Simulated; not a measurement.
# LiS+ (triplet): correlated methods under varied settings at distance S1–Li2 = 8.239 Å

Aim: run LiS+ (triplet) at one geometry under a spread of methods and options, and see what each costs and gives.

Computed with an electronic-structure code, Gaussian basis. Level: the settings change from run to run.

63 further runs of the same task are left out: 43 for a known fault of the program, 18 that didn't finish, 2 set aside as unsound or not needed. Runs told in other sessions of the task aren't counted.

## Step 1: The geometry

The geometry derives from a PBE0/def2-TZVP stationary point (not a proven minimum). One bond is set to the value named and the two fragments are kept rigid.

2 atoms, charge 1, spin multiplicity 3.

Atoms are counted from 1 here; the program's logs count them from 0.

No contacts short enough for the rule that draws bonds.

## Step 2: BCCD(T) on ROHF/cc-pVDZ

File in.yaml:

```yaml
crystal:
  periodic: [false, false, false]
  atoms:
    - {symbol: S, position_ang: [0.000000, 0.000000, 0.000000]}
    - {symbol: Li, position_ang: [0.000000, 0.000000, 8.239000]}
basis:
  gaussian: {orbitals: cc-pVDZ}
total_charge: 1
magnetization: {spin_polarized: false, initial_magnetization: 2}
correlation: {method: bccd_t, electrons: valence}
```

Command:

```console
dft run in.yaml --threads 1 --pin off --events-out ev --progress --plain --max-ram 2393MiB
```

The program printed (excerpt; [...] marks lines left out):

```text
Functional definition: HF
  name "HF"
  cite "Fock, Z. Phys. 61, 126 (1930) doi:10.1007/BF01340294"
  parent pbe
[...]
322 factors; integrals over basis functions are off by at most 1.2e-4 eV
[...]
mean field -11013.25424749 eV, -404.7296285434 hartree, gradient 6.6e-7 eV, S^2 2.000000; 7 other end points of the search recorded, 0 dependent functions left out
[...]
determinant -11013.25424749 eV, -404.7296285434 hartree, with singles and doubles -11016.15416306 eV, -404.8361984748 hartree
determinant -11013.23060551 eV, -404.7287597165 hartree, with singles and doubles -11016.13126351 eV, -404.8353569321 hartree
determinant -11013.25424749 eV, -404.7296285434 hartree, with singles and doubles -11016.15394516 eV, -404.8361904675 hartree
determinant -11013.23060551 eV, -404.7287597165 hartree, with singles and doubles -11016.13101860 eV, -404.8353479317 hartree
5 core orbitals not correlated: weight in the atoms' cores, before any rotation towards them, 1.000 or more for the frozen orbitals, at most 0.000 for the correlated occupied ones
reference -11013.25424749 eV, -404.7296285434 hartree; 5, 3 occupied and 22, 24 virtual orbitals, 322 factors
second order -2.33921185 eV of doubles, -0.07333008 eV of singles
cycle   1  -2.90156363 eV  change   -1.9e-3 eV  update   1.0e-3
[...]
cycle   5  -2.90094202 eV  change    1.0e-6 eV  update   7.7e-6
perturbative correction -0.03193176 eV, -0.0011734705 hartree
Total energy: -11016.18712127 eV, -404.8374096669 hartree
```

Wall time 1.2 s (1 thread of Arm Neoverse V1, shared host).

From the report: correlation -2.9329 eV; largest double amplitude 0.05.

## Step 3: HF (UHF)/6-31++G**

File in.yaml:

```yaml
crystal:
  periodic: [false, false, false]
  atoms:
    - {symbol: S, position_ang: [0.000000, 0.000000, 0.000000]}
    - {symbol: Li, position_ang: [0.000000, 0.000000, 8.239000]}
basis:
  gaussian: {orbitals: "6-31++G**"}
total_charge: 1
magnetization: {spin_polarized: true, initial_magnetization: 2}
hamiltonian: {xc: hf}
accuracy: high
output: {orbitals: {seedname: orbitals}}
```

Launched as before.

The program printed:

```text
Functional definition: HF
  name "HF"
  cite "Fock, Z. Phys. 61, 126 (1930) doi:10.1007/BF01340294"
  parent pbe
  exchange = exact_x
  correlation = 0
606 factors; integrals over basis functions are off by at most 3.7e-9 eV
mean field evaluation 1: about -11012.1617 eV, gradient 9.9e0 eV
mean field evaluation 2: about -11012.1661 eV, gradient 9.9e0 eV
mean field evaluation 4: about -11012.7955 eV, gradient 5.5e-1 eV
mean field evaluation 8: about -11012.8004 eV, gradient 9.5e-4 eV
mean field evaluation 16: about -11012.7878 eV, gradient 1.4e-1 eV
mean field evaluation 32: about -11011.8146 eV, gradient 1.1e1 eV
mean field evaluation 64: about -11012.8003 eV, gradient 2.3e-2 eV
mean field -11012.80035946 eV, -404.7129484659 hartree, gradient 3.4e-8 eV, S^2 2.006369; 5 other end points of the search recorded, 0 dependent functions left out
reference -11012.80035946 eV, -404.7129484659 hartree; 10, 8 occupied and 32, 34 virtual orbitals, 606 factors
Total energy: -11012.80035946 eV, -404.7129484659 hartree
```

Run time: 0.57 s. Hardware: 1 thread of Arm Neoverse V1, shared host.

From the report: ⟨S²⟩ of the determinant 2.006 (pure triplet: 2.00).

## Step 4: HF (ROHF)/pcseg-2

File in.yaml:

```yaml
crystal:
  periodic: [false, false, false]
  atoms:
    - {symbol: S, position_ang: [0.000000, 0.000000, 0.000000]}
    - {symbol: Li, position_ang: [0.000000, 0.000000, 8.239000]}
basis:
  gaussian: {orbitals: pcseg-2}
total_charge: 1
magnetization: {spin_polarized: false, initial_magnetization: 2}
hamiltonian: {xc: hf}
output: {orbitals: {seedname: orbitals}}
```

Launched as before.

The program printed:

```text
Functional definition: HF
  name "HF"
  cite "Fock, Z. Phys. 61, 126 (1930) doi:10.1007/BF01340294"
  parent pbe
  exchange = exact_x
  correlation = 0
373 factors; integrals over basis functions are off by at most 2.1e-4 eV
mean field evaluation 1: about -11012.7872 eV, gradient 1.3e1 eV
mean field evaluation 2: about -11012.8096 eV, gradient 1.3e1 eV
mean field evaluation 4: about -11013.2921 eV, gradient 4.8e-1 eV
mean field evaluation 8: about -11013.2923 eV, gradient 1.7e-1 eV
mean field evaluation 16: about -11013.2938 eV, gradient 6.8e-1 eV
mean field evaluation 32: about -11013.3170 eV, gradient 2.7e-5 eV
mean field evaluation 64: about -11013.3059 eV, gradient 2.9e-2 eV
mean field evaluation 96: about -11013.2932 eV, gradient 1.2e-2 eV
mean field -11013.31695094 eV, -404.7319328529 hartree, gradient 2.6e-6 eV, S^2 2.000000; 3 other end points of the search recorded, 0 dependent functions left out
reference -11013.31695094 eV, -404.7319328529 hartree; 10, 8 occupied and 39, 41 virtual orbitals, 373 factors
Total energy: -11013.31695094 eV, -404.7319328529 hartree
```

Wall time 0.42 s (1 thread of Arm Neoverse V1, shared host).

## Step 5: CCSD on ROHF/def2-SVP

File in.yaml:

```yaml
crystal:
  periodic: [false, false, false]
  atoms:
    - {symbol: S, position_ang: [0.000000, 0.000000, 0.000000]}
    - {symbol: Li, position_ang: [0.000000, 0.000000, 8.239000]}
basis:
  gaussian: {orbitals: def2-SVP}
total_charge: 1
magnetization: {spin_polarized: false, initial_magnetization: 2}
correlation: {method: ccsd, electrons: outside_noble_gas, diis_vectors: 4}
accuracy: high
scf: {lower_state_search: light}
```

The command is unchanged.

The program printed (excerpt; [...] marks lines left out):

```text
Functional definition: HF
  name "HF"
  cite "Fock, Z. Phys. 61, 126 (1930) doi:10.1007/BF01340294"
  parent pbe
[...]
440 factors; integrals over basis functions are off by at most 3.2e-9 eV
[...]
mean field -11009.62058221 eV, -404.5960938073 hartree, gradient 1.5e-8 eV, S^2 2.000000; 8 other end points of the search recorded, 0 dependent functions left out
[...]
determinant -11009.62058221 eV, -404.5960938073 hartree, with singles and doubles -11012.45274292 eV, -404.7001737937 hartree
determinant -11009.59845940 eV, -404.5952808090 hartree, with singles and doubles -11012.43145482 eV, -404.6993914704 hartree
determinant -11009.62058221 eV, -404.5960938073 hartree, with singles and doubles -11012.45277140 eV, -404.7001748403 hartree
determinant -11009.59845940 eV, -404.5952808090 hartree, with singles and doubles -11012.43147731 eV, -404.6993922969 hartree
6 core orbitals not correlated: weight in the atoms' cores, before any rotation towards them, 1.000 or more for the frozen orbitals, at most 0.000 for the correlated occupied ones
reference -11009.62058221 eV, -404.5960938073 hartree; 4, 2 occupied and 17, 19 virtual orbitals, 440 factors
second order -2.28426712 eV of doubles, -0.07064299 eV of singles
cycle   1  -2.83218922 eV  change   -3.2e-8 eV  update   3.0e-6
[...]
cycle  13  -2.83218920 eV  change   6.3e-11 eV  update  4.2e-10
Total energy: -11012.45277141 eV, -404.7001748406 hartree
```

It took 0.84 s on 1 thread of Arm Neoverse V1, shared host.

From the report: correlation -2.8322 eV; T1 0.012; largest double amplitude 0.05.

## Step 6: The runs in one table

```
                  level         correlated  functions  energy (eV)    time
BCCD(T) on ROHF/cc-pVDZ            valence         32  -11016.1871   1.2 s
     HF (UHF)/6-31++G**                            42  -11012.8004  0.57 s
      HF (ROHF)/pcseg-2                            49  -11013.3170  0.42 s
  CCSD on ROHF/def2-SVP  outside noble gas         27  -11012.4528  0.84 s
```

## Step 7: Results

```
quantity                           value
    runs                               4
quickest       HF (ROHF)/pcseg-2, 0.42 s
 slowest  BCCD(T) on ROHF/cc-pVDZ, 1.2 s
```

What this shows: Total energies in different bases, with other cores or another treatment of relativity can't be set against each other. BCCD(T) on ROHF/cc-pVDZ took 3 times as long as HF (ROHF)/pcseg-2; the jobs differ in more than the method.
